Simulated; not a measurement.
# AlCO (sextet): the correlation ladder, def2-QZVPP

Aim: climb from Hartree-Fock through coupled cluster for AlCO (sextet) at one geometry and basis, and see what each rung misses.

Computed with an electronic-structure code, Gaussian basis. Level: def2-QZVPP, core rule «outside noble gas», up to 7 orbitals frozen.

The runs, in order: UHF; ROHF; CCSD(T) on UHF.

## 1. What is computed

The geometry is a PBE0/def2-TZVP stationary point (not a proven minimum) of the parent state, kept for this charge and spin.

3 atoms, charge 0, spin multiplicity 6.

Atoms are counted from 1 here; the program's logs count them from 0.

Bond lengths: Al1–O2 1.815 Å, O2–C3 1.176 Å. Angles: Al1–O2–C3 180.0°.

In the tables R marks a restricted open-shell determinant and U an unrestricted one; energies count from the table's Hartree-Fock row.

## 2. UHF

Contents of in.yaml:

```yaml
crystal:
  periodic: [false, false, false]
  atoms:
    - {symbol: Al, position_ang: [0.000000, 0.000000, 1.602200]}
    - {symbol: O, position_ang: [0.000000, 0.000000, -0.213200]}
    - {symbol: C, position_ang: [0.000000, 0.000000, -1.389000]}
basis:
  gaussian: {orbitals: "def2-QZVPP.json"}
magnetization: {spin_polarized: true, initial_magnetization: 5}
hamiltonian: {xc: hf}
output: {orbitals: {seedname: orbitals}}
```

Run with:

```
> dft run in.yaml --threads 1 --pin off --events-out ev --progress --plain --max-ram 2393MiB
```

The log of the run:

```text
Functional definition: HF
  name "HF"
  cite "Fock, Z. Phys. 61, 126 (1930) doi:10.1007/BF01340294"
  parent pbe
  exchange = exact_x
  correlation = 0
888 factors; their error is unknown
mean field evaluation 1: about -9640.9422 eV, gradient 2.1e1 eV
mean field evaluation 2: about -9643.8349 eV, gradient 1.1e1 eV
mean field evaluation 4: about -9644.7750 eV, gradient 1.9e0 eV
mean field evaluation 8: about -9644.8459 eV, gradient 1.9e-1 eV
mean field evaluation 16: about -9640.9967 eV, gradient 2.1e1 eV
mean field -9644.90261940 eV, -354.4436337130 hartree, gradient 2.1e-5 eV, S^2 8.766395; 0 other end points of the search recorded, 0 dependent functions left out
reference -9644.90261940 eV, -354.4436337130 hartree; 16, 11 occupied and 168, 173 virtual orbitals, 888 factors
Total energy: -9644.90261940 eV, -354.4436337130 hartree
```

Wall time 4.1 s (1 thread of Intel Xeon at 2.60GHz, shared host); peak memory 0.34 GiB.

From the report: ⟨S²⟩ of the determinant 8.766 (pure sextet: 8.75).

## 3. ROHF

Changes to in.yaml since step 2:

```diff
@@ -8,3 +8,3 @@
   gaussian: {orbitals: "def2-QZVPP.json"}
-magnetization: {spin_polarized: true, initial_magnetization: 5}
+magnetization: {spin_polarized: false, initial_magnetization: 5}
 hamiltonian: {xc: hf}
```

Launched as before.

The log of the run:

```text
Functional definition: HF
  name "HF"
  cite "Fock, Z. Phys. 61, 126 (1930) doi:10.1007/BF01340294"
  parent pbe
  exchange = exact_x
  correlation = 0
888 factors; their error is unknown
mean field evaluation 1: about -9641.1615 eV, gradient 2.5e1 eV
mean field evaluation 2: about -9643.6401 eV, gradient 1.6e1 eV
mean field evaluation 4: about -9644.6331 eV, gradient 1.8e0 eV
mean field evaluation 8: about -9644.6813 eV, gradient 2.4e-1 eV
mean field evaluation 16: about -9641.2159 eV, gradient 2.5e1 eV
mean field evaluation 32: about -9641.1608 eV, gradient 2.5e1 eV
mean field -9644.73725931 eV, -354.4375568418 hartree, gradient 1.1e-5 eV, S^2 8.750000; 0 other end points of the search recorded, 0 dependent functions left out
reference -9644.73725931 eV, -354.4375568418 hartree; 16, 11 occupied and 168, 173 virtual orbitals, 888 factors
Total energy: -9644.73725931 eV, -354.4375568418 hartree
```

Run time: 3.9 s. Hardware: 1 thread of Intel Xeon at 2.60GHz, shared host; peak memory 0.33 GiB.

## 4. CCSD(T) on UHF

Changes to in.yaml since step 3:

```diff
@@ -8,4 +8,3 @@
   gaussian: {orbitals: "def2-QZVPP.json"}
-magnetization: {spin_polarized: false, initial_magnetization: 5}
-hamiltonian: {xc: hf}
-output: {orbitals: {seedname: orbitals}}
+magnetization: {spin_polarized: true, initial_magnetization: 5}
+correlation: {method: ccsd_t, electrons: outside_noble_gas}
```

Run with:

```
> dft run in.yaml --threads 4 --pin off --events-out ev --progress --plain --max-ram 9574MiB
```

The log of the run, cut to the lines that bear on the results:

```text
Functional definition: HF
  name "HF"
  cite "Fock, Z. Phys. 61, 126 (1930) doi:10.1007/BF01340294"
  parent pbe
[...]
1135 factors; integrals over basis functions are off by at most 9.4e-4 eV
[...]
mean field -9644.90286920 eV, -354.4436428931 hartree, gradient 2.1e-6 eV, S^2 8.766395; 8 other end points of the search recorded, 0 dependent functions left out
determinant -9644.90286920 eV, -354.4436428931 hartree, with singles and doubles -9654.80891671 eV, -354.8076834247 hartree
determinant -9642.66316846 eV, -354.3613354092 hartree, with singles and doubles -9652.89358493 eV, -354.7372962799 hartree
determinant -9642.52446338 eV, -354.3562380915 hartree, with singles and doubles -9652.82842001 eV, -354.7349015133 hartree
determinant -9641.48964937 eV, -354.3182093778 hartree, with singles and doubles -9651.00042219 eV, -354.6677238324 hartree
determinant -9640.56914308 eV, -354.2843813957 hartree, with singles and doubles -9649.79630180 eV, -354.6234732241 hartree
7 core orbitals not correlated: weight in the atoms' cores, before any rotation towards them, 1.000 or more for the frozen orbitals, at most 0.000 for the correlated occupied ones
reference -9644.90286920 eV, -354.4436428931 hartree; 9, 4 occupied and 168, 173 virtual orbitals, 1135 factors
second order -9.55838595 eV of doubles, -0.00000000 eV of singles
cycle   1  -9.80417748 eV  change    -1.1e0 eV  update   2.6e-2
[...]
cycle  12  -9.85160273 eV  change    5.1e-6 eV  update   4.7e-6
perturbative correction -0.43359305 eV, -0.0159342506 hartree
Total energy: -9655.18806497 eV, -354.8216168663 hartree
```

It took 22 s on 4 threads of Intel Xeon at 2.60GHz, shared host; peak memory 2.1 GiB.

From the report: ⟨S²⟩ of the determinant 8.766 (pure sextet: 8.75); correlation -10.2852 eV; T1 0.041; largest double amplitude 0.03.

## 5. Misses and costs

No level here is safe as a reference; UCCSD(T) serves as a yardstick only. Rows without a time are mean-field rows or come out of runs for another level: lower rungs of the coupled-cluster runs, or the Hartree-Fock search.

| method | energy from the lowest ROHF (meV) | from UCCSD(T) (meV) | time |
| --- | --- | --- | --- |
| ROHF | 0.0 | +10450.8 |  |
| UHF | -165.6 | +10285.2 |  |
| UMP2 | -9724.0 | +726.8 |  |
| UCCSD | -10017.2 | +433.6 |  |
| UCCSD(T) | -10450.8 | 0 | 22 s |

## 6. Results

| quantity | value |
| --- | --- |
| UCCSD(T) from the ROHF energy | -10.4508 eV |
| UMP2 from UCCSD(T) | +726.8 meV |
